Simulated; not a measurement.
Chalcopyrite AgGaS2 was calculated with rVV10 (PAW).

Numerical settings: plane-wave cutoff 520 eV, 8×8×8 k mesh, Fermi–Dirac smearing 0.01 eV, no spin polarisation, scalar-relativistic PAW data made under PBE.

Cell (relaxed at this level):

AgGaS2 is modelled in the tetragonal space group I-42d (No. 122), the chalcopyrite structure, Pearson symbol tI16. Cell: a = 5.8091 Å, b = 5.8091 Å, c = 10.5794 Å, α = 90.00°, β = 90.00°, γ = 90.00°. Ga on 4b is coordinated by 4 S at 2.322 Å (tetrahedral). Ag on 4a is coordinated by 4 S at 2.576 Å (tetrahedral). S on 8d sees 2 Ga at 2.322 Å and 2 Ag at 2.576 Å (tetrahedral). (Neighbours: up to the widest gap in distance over summed covalent radii, below 1.35, at either atom; cation-cation and far metal-metal contacts left out.)
(The calculation used a cell of 8 atoms; values per cell refer to that cell.)

Problem. Give the computed bulk modulus, band gap and pressure derivative B′ of the bulk modulus.

Solution. 
* **bulk modulus**: 62.3 GPa
* **band gap**: 0.74 eV
* **pressure derivative B′ of the bulk modulus**: 4.7

Measured, for comparison: band gap 2.73 eV (temperature not stated, not corrected to a static lattice, direct or pseudo-direct at Γ; as tabulated in Ghosh et al. (2024), arXiv:2401.16805); bulk modulus 67 GPa (temperature not stated, not corrected to a static lattice, our sources range from 60.0 to 72.2; as tabulated in Toher et al. (2017), arXiv:1611.05714). Computed (rounded) less measured: bulk modulus not scored (sources differ).

Note: the bulk modulus comes from volumes at which shape and atoms were relaxed.

Spin–orbit coupling is not included.

Computed values are for the static lattice.

The result took roughly 30 core-minutes.

The program is a first-principles code.
